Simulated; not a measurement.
# CH2Mg (triplet): one geometry, many settings at distance C1–Mg2 = 2.007 Å

Aim: run CH2Mg (triplet) at one geometry under a spread of methods and options, and see what each costs and gives.

The runs use an electronic-structure code, Gaussian basis; the settings change from run to run.

32 further runs of the same task are left out: 16 for a known fault of the program, 13 that didn't finish, 3 set aside as unsound or not needed. Runs told in other sessions of the task aren't counted.

## 1. What is computed

The geometry derives from a PBE0/def2-TZVP stationary point (not a proven minimum). One bond is set to the value named and the two fragments are kept rigid.

4 atoms, charge 0, spin multiplicity 3.

Atoms are counted from 1 here; the program's logs count them from 0.

Bond lengths: C1–Mg2 2.007 Å, C1–H3 1.089 Å, Mg2–H4 1.696 Å. Angles: Mg2–C1–H3 180.0°, C1–Mg2–H4 180.0°.

## 2. CCSDT on UHF/6-31G

in.yaml reads:

```yaml
crystal:
  periodic: [false, false, false]
  atoms:
    - {symbol: C, position_ang: [0.000000, 0.000000, 1.155397]}
    - {symbol: Mg, position_ang: [0.000000, 0.000000, -0.851568]}
    - {symbol: H, position_ang: [0.000000, 0.000000, 2.244181]}
    - {symbol: H, position_ang: [0.000000, 0.000000, -2.548010]}
basis:
  gaussian: {orbitals: 6-31G}
magnetization: {spin_polarized: true, initial_magnetization: 2}
correlation: {method: ccsdt, electrons: outside_noble_gas}
scf: {lower_state_search: off}
output: {forces: true}
```

The run is started by

```bash
> dft run in.yaml --threads 1 --pin off --events-out ev --progress --plain --max-ram 2393MiB
```

The log of the run:

```text
Functional definition: HF
  name "HF"
  cite "Fock, Z. Phys. 61, 126 (1930) doi:10.1007/BF01340294"
  parent pbe
  exchange = exact_x
  correlation = 0
these checks for a lower state are left out or cut short: starts, cluster_reference, orbital_swaps, neighbouring_geometries, increment
548 factors; integrals over basis functions are off by at most 2.1e-7 eV
mean field evaluation 1: about -6489.2300 eV, gradient 8.8e0 eV
mean field evaluation 2: about -6489.2449 eV, gradient 8.8e0 eV
mean field evaluation 4: about -6490.0262 eV, gradient 1.0e0 eV
mean field evaluation 8: about -6490.0417 eV, gradient 1.0e-3 eV
mean field -6490.04173007 eV, -238.5046344718 hartree, gradient 1.3e-6 eV, S^2 2.024580; 0 other end points of the search recorded, 0 dependent functions left out
6 core orbitals not correlated: weight in the atoms' cores, before any rotation towards them, 1.000 or more for the frozen orbitals, at most 0.000 for the correlated occupied ones
reference -6490.04173007 eV, -238.5046344718 hartree; 5, 3 occupied and 15, 17 virtual orbitals, 548 factors
second order -1.83608104 eV of doubles, -0.00000000 eV of singles
cycle   1  -2.19112547 eV  change   -3.6e-1 eV  update   5.8e-2
cycle   2  -2.40162400 eV  change   -2.1e-1 eV  update   2.8e-2
cycle   3  -2.44562814 eV  change   -4.4e-2 eV  update   1.3e-2
cycle   4  -2.44924379 eV  change   -3.6e-3 eV  update   6.0e-3
cycle   5  -2.45095043 eV  change   -1.7e-3 eV  update   2.5e-3
cycle   6  -2.45231398 eV  change   -1.4e-3 eV  update   1.4e-3
cycle   7  -2.45274044 eV  change   -4.3e-4 eV  update   8.1e-4
cycle   8  -2.45300956 eV  change   -2.7e-4 eV  update   4.1e-4
cycle   9  -2.45306635 eV  change   -5.7e-5 eV  update   2.1e-4
cycle  10  -2.45298858 eV  change    7.8e-5 eV  update   8.5e-5
cycle  11  -2.45298134 eV  change    7.2e-6 eV  update   4.9e-5
cycle  12  -2.45297524 eV  change    6.1e-6 eV  update   2.8e-5
cycle  13  -2.45299133 eV  change   -1.6e-5 eV  update   1.3e-5
cycle  14  -2.45299306 eV  change   -1.7e-6 eV  update   6.2e-6
cycle  15  -2.45298840 eV  change    4.7e-6 eV  update   3.2e-6
cycle  16  -2.45298583 eV  change    2.6e-6 eV  update   1.3e-6
cycle  17  -2.45298510 eV  change    7.3e-7 eV  update   5.9e-7
the calculation of the forces begins
Total energy: -6492.49471517 eV, -238.5947800116 hartree
Atom 0 at     0.000000     0.000000     1.155397 Å, force    -0.000000    -0.000000     0.113755 eV/Å
Atom 1 at     0.000000     0.000000    -0.851568 Å, force     0.000000     0.000000    -0.058892 eV/Å
Atom 2 at     0.000000     0.000000     2.244181 Å, force    -0.000000     0.000000     0.378181 eV/Å
Atom 3 at     0.000000     0.000000    -2.548010 Å, force    -0.000000    -0.000000    -0.433045 eV/Å
Dipole moment:    -0.000000    -0.000000     0.098023 e Å
Checks for a lower state left out: starts, cluster_reference, orbital_swaps, neighbouring_geometries, increment
```

Wall time 4.8 s (1 thread of Arm Neoverse V1, shared host).

From the report: ⟨S²⟩ of the determinant 2.025 (pure triplet: 2.00); correlation -2.4530 eV; T1 0.018; largest double amplitude 0.05.

## 3. MP2 on UHF/6-31G

in.yaml: that of step 2 with these lines changed.

```diff
@@ -10,4 +10,3 @@
 magnetization: {spin_polarized: true, initial_magnetization: 2}
-correlation: {method: ccsdt, electrons: outside_noble_gas}
+correlation: {method: mp2, electrons: all}
 scf: {lower_state_search: off}
-output: {forces: true}
```

Launched as before.

The log of the run:

```text
Functional definition: HF
  name "HF"
  cite "Fock, Z. Phys. 61, 126 (1930) doi:10.1007/BF01340294"
  parent pbe
  exchange = exact_x
  correlation = 0
these checks for a lower state are left out or cut short: stability, starts, cluster_reference, orbital_swaps, neighbouring_geometries, increment
323 factors; integrals over basis functions are off by at most 2.6e-4 eV
mean field evaluation 1: about -6489.2301 eV, gradient 8.8e0 eV
mean field evaluation 2: about -6489.2448 eV, gradient 8.8e0 eV
mean field evaluation 4: about -6490.0260 eV, gradient 1.0e0 eV
mean field evaluation 8: about -6490.0416 eV, gradient 1.0e-3 eV
mean field -6490.04155215 eV, -238.5046279334 hartree, gradient 1.3e-6 eV, S^2 2.024580; 0 other end points of the search recorded, 0 dependent functions left out
reference -6490.04155215 eV, -238.5046279334 hartree; 11, 9 occupied and 15, 17 virtual orbitals, 323 factors
second order -1.94696621 eV of doubles, -0.00000000 eV of singles
Total energy: -6491.98851836 eV, -238.5761776218 hartree
Checks for a lower state left out: stability, starts, cluster_reference, orbital_swaps, neighbouring_geometries, increment
```

Run time: 0.15 s. Hardware: 1 thread of Arm Neoverse V1, shared host.

From the report: ⟨S²⟩ of the determinant 2.025 (pure triplet: 2.00).

## 4. CCSDT on UHF/6-31G

in.yaml: that of step 3 with these lines changed.

```diff
@@ -10,3 +10,4 @@
 magnetization: {spin_polarized: true, initial_magnetization: 2}
-correlation: {method: mp2, electrons: all}
+correlation: {method: ccsdt, electrons: valence}
+accuracy: high
 scf: {lower_state_search: off}
```

Same command.

The log of the run:

```text
Functional definition: HF
  name "HF"
  cite "Fock, Z. Phys. 61, 126 (1930) doi:10.1007/BF01340294"
  parent pbe
  exchange = exact_x
  correlation = 0
these checks for a lower state are left out or cut short: stability, starts, cluster_reference, orbital_swaps, neighbouring_geometries, increment
581 factors; integrals over basis functions are off by at most 2.7e-9 eV
mean field evaluation 1: about -6489.2300 eV, gradient 8.8e0 eV
mean field evaluation 2: about -6489.2449 eV, gradient 8.8e0 eV
mean field evaluation 4: about -6490.0262 eV, gradient 1.0e0 eV
mean field evaluation 8: about -6490.0417 eV, gradient 1.0e-3 eV
mean field -6490.04173008 eV, -238.5046344723 hartree, gradient 1.7e-8 eV, S^2 2.024580; 0 other end points of the search recorded, 0 dependent functions left out
2 core orbitals not correlated: weight in the atoms' cores, before any rotation towards them, 1.000 or more for the frozen orbitals, at most 0.000 for the correlated occupied ones
reference -6490.04173008 eV, -238.5046344723 hartree; 9, 7 occupied and 15, 17 virtual orbitals, 581 factors
second order -1.91596246 eV of doubles, -0.00000000 eV of singles
cycle   1  -2.26770382 eV  change   -3.5e-1 eV  update   5.8e-2
cycle   2  -2.48253348 eV  change   -2.1e-1 eV  update   2.8e-2
cycle   3  -2.52602970 eV  change   -4.3e-2 eV  update   1.3e-2
cycle   4  -2.52931478 eV  change   -3.3e-3 eV  update   6.0e-3
cycle   5  -2.53146779 eV  change   -2.2e-3 eV  update   2.5e-3
cycle   6  -2.53261151 eV  change   -1.1e-3 eV  update   1.4e-3
cycle   7  -2.53309908 eV  change   -4.9e-4 eV  update   8.1e-4
cycle   8  -2.53340597 eV  change   -3.1e-4 eV  update   4.2e-4
cycle   9  -2.53343706 eV  change   -3.1e-5 eV  update   2.1e-4
cycle  10  -2.53337166 eV  change    6.5e-5 eV  update   8.6e-5
cycle  11  -2.53336003 eV  change    1.2e-5 eV  update   4.9e-5
cycle  12  -2.53335264 eV  change    7.4e-6 eV  update   2.8e-5
cycle  13  -2.53337059 eV  change   -1.8e-5 eV  update   1.3e-5
cycle  14  -2.53337094 eV  change   -3.5e-7 eV  update   6.3e-6
cycle  15  -2.53336698 eV  change    4.0e-6 eV  update   3.2e-6
cycle  16  -2.53336453 eV  change    2.5e-6 eV  update   1.3e-6
cycle  17  -2.53336356 eV  change    9.7e-7 eV  update   6.1e-7
cycle  18  -2.53336350 eV  change    6.4e-8 eV  update   2.8e-7
cycle  19  -2.53336366 eV  change   -1.6e-7 eV  update   1.4e-7
cycle  20  -2.53336371 eV  change   -5.1e-8 eV  update   6.8e-8
cycle  21  -2.53336374 eV  change   -2.8e-8 eV  update   3.9e-8
cycle  22  -2.53336375 eV  change   -1.0e-8 eV  update   2.8e-8
cycle  23  -2.53336375 eV  change  -8.5e-10 eV  update   2.1e-8
cycle  24  -2.53336373 eV  change    1.9e-8 eV  update   1.6e-8
cycle  25  -2.53336373 eV  change   9.6e-10 eV  update   9.8e-9
cycle  26  -2.53336373 eV  change  -7.6e-11 eV  update   6.2e-9
cycle  27  -2.53336373 eV  change   -2.4e-9 eV  update   2.7e-9
cycle  28  -2.53336373 eV  change   -1.0e-9 eV  update   1.2e-9
Total energy: -6492.57509381 eV, -238.5977338722 hartree
Checks for a lower state left out: stability, starts, cluster_reference, orbital_swaps, neighbouring_geometries, increment
```

It took 6.5 s on 1 thread of Arm Neoverse V1, shared host.

From the report: ⟨S²⟩ of the determinant 2.025 (pure triplet: 2.00); correlation -2.5334 eV; T1 0.013; largest double amplitude 0.05.

## 5. CCSDT(Q) on UHF/6-31G

in.yaml: that of step 4 with these lines changed.

```diff
@@ -10,4 +10,4 @@
 magnetization: {spin_polarized: true, initial_magnetization: 2}
-correlation: {method: ccsdt, electrons: valence}
+correlation: {method: ccsdt_q, electrons: valence}
 accuracy: high
-scf: {lower_state_search: off}
+scf: {lower_state_search: full}
```

The command is unchanged.

The log of the run:

```text
Functional definition: HF
  name "HF"
  cite "Fock, Z. Phys. 61, 126 (1930) doi:10.1007/BF01340294"
  parent pbe
  exchange = exact_x
  correlation = 0
581 factors; integrals over basis functions are off by at most 2.7e-9 eV
mean field evaluation 1: about -6489.2300 eV, gradient 8.8e0 eV
mean field evaluation 2: about -6489.2449 eV, gradient 8.8e0 eV
mean field evaluation 4: about -6490.0262 eV, gradient 1.0e0 eV
mean field evaluation 8: about -6490.0417 eV, gradient 1.0e-3 eV
mean field evaluation 16: about -6490.0070 eV, gradient 1.0e0 eV
mean field evaluation 32: about -6490.0417 eV, gradient 7.8e-7 eV
mean field -6490.04173008 eV, -238.5046344723 hartree, gradient 1.7e-8 eV, S^2 2.024580; 3 other end points of the search recorded, 0 dependent functions left out
2 core orbitals not correlated: weight in the atoms' cores, before any rotation towards them, 1.000 or more for the frozen orbitals, at most 0.000 for the correlated occupied ones
reference -6490.04173008 eV, -238.5046344723 hartree; 9, 7 occupied and 15, 17 virtual orbitals, 581 factors
second order -1.91596246 eV of doubles, -0.00000000 eV of singles
cycle   1  -2.26770382 eV  change   -3.5e-1 eV  update   5.8e-2
cycle   2  -2.48253348 eV  change   -2.1e-1 eV  update   2.8e-2
cycle   3  -2.52602970 eV  change   -4.3e-2 eV  update   1.3e-2
cycle   4  -2.52931478 eV  change   -3.3e-3 eV  update   6.0e-3
cycle   5  -2.53146779 eV  change   -2.2e-3 eV  update   2.5e-3
cycle   6  -2.53261151 eV  change   -1.1e-3 eV  update   1.4e-3
cycle   7  -2.53309908 eV  change   -4.9e-4 eV  update   8.1e-4
cycle   8  -2.53340597 eV  change   -3.1e-4 eV  update   4.2e-4
cycle   9  -2.53343706 eV  change   -3.1e-5 eV  update   2.1e-4
cycle  10  -2.53337166 eV  change    6.5e-5 eV  update   8.6e-5
cycle  11  -2.53336003 eV  change    1.2e-5 eV  update   4.9e-5
cycle  12  -2.53335264 eV  change    7.4e-6 eV  update   2.8e-5
cycle  13  -2.53337059 eV  change   -1.8e-5 eV  update   1.3e-5
cycle  14  -2.53337094 eV  change   -3.5e-7 eV  update   6.3e-6
cycle  15  -2.53336698 eV  change    4.0e-6 eV  update   3.2e-6
cycle  16  -2.53336453 eV  change    2.5e-6 eV  update   1.3e-6
cycle  17  -2.53336356 eV  change    9.7e-7 eV  update   6.1e-7
cycle  18  -2.53336350 eV  change    6.4e-8 eV  update   2.8e-7
cycle  19  -2.53336366 eV  change   -1.6e-7 eV  update   1.4e-7
cycle  20  -2.53336371 eV  change   -5.1e-8 eV  update   6.8e-8
cycle  21  -2.53336374 eV  change   -2.8e-8 eV  update   3.9e-8
cycle  22  -2.53336375 eV  change   -1.0e-8 eV  update   2.8e-8
cycle  23  -2.53336375 eV  change  -8.5e-10 eV  update   2.1e-8
cycle  24  -2.53336373 eV  change    1.9e-8 eV  update   1.6e-8
cycle  25  -2.53336373 eV  change   9.6e-10 eV  update   9.8e-9
cycle  26  -2.53336373 eV  change  -7.6e-11 eV  update   6.2e-9
cycle  27  -2.53336373 eV  change   -2.4e-9 eV  update   2.7e-9
cycle  28  -2.53336373 eV  change   -1.0e-9 eV  update   1.2e-9
perturbative correction -0.00337090 eV, -0.0001238782 hartree
Total energy: -6492.57846471 eV, -238.5978577504 hartree
```

Wall time 12 s (1 thread of Arm Neoverse V1, shared host); peak memory 0.31 GiB.

From the report: ⟨S²⟩ of the determinant 2.025 (pure triplet: 2.00); correlation -2.5367 eV; T1 0.013; largest double amplitude 0.05.

## 6. The runs in one table

Where basis and cores are those of an earlier FCI/6-31G run (-6492.4976 eV), and the records show the same count of frozen orbitals and kind of state, the miss against it is given; a blank cell means that this couldn't be shown.

```tsv
level	correlated	functions	energy (eV)	from FCI (meV)	time
CCSDT on UHF/6-31G	outside noble gas	26	-6492.4947	2.9	4.8 s
MP2 on UHF/6-31G	all	26	-6491.9885		0.15 s
CCSDT on UHF/6-31G	valence	26	-6492.5751		6.5 s
CCSDT(Q) on UHF/6-31G	valence	26	-6492.5785		12 s
```

## 7. Outcome

| quantity | value |
| --- | --- |
| runs | 4 |
| quickest | MP2 on UHF/6-31G, 0.15 s |
| slowest | CCSDT(Q) on UHF/6-31G, 12 s |

Total energies in different bases, with other cores or another treatment of relativity can't be set against each other. CCSDT(Q) on UHF/6-31G took 80 times as long as MP2 on UHF/6-31G; the jobs differ in more than the method.
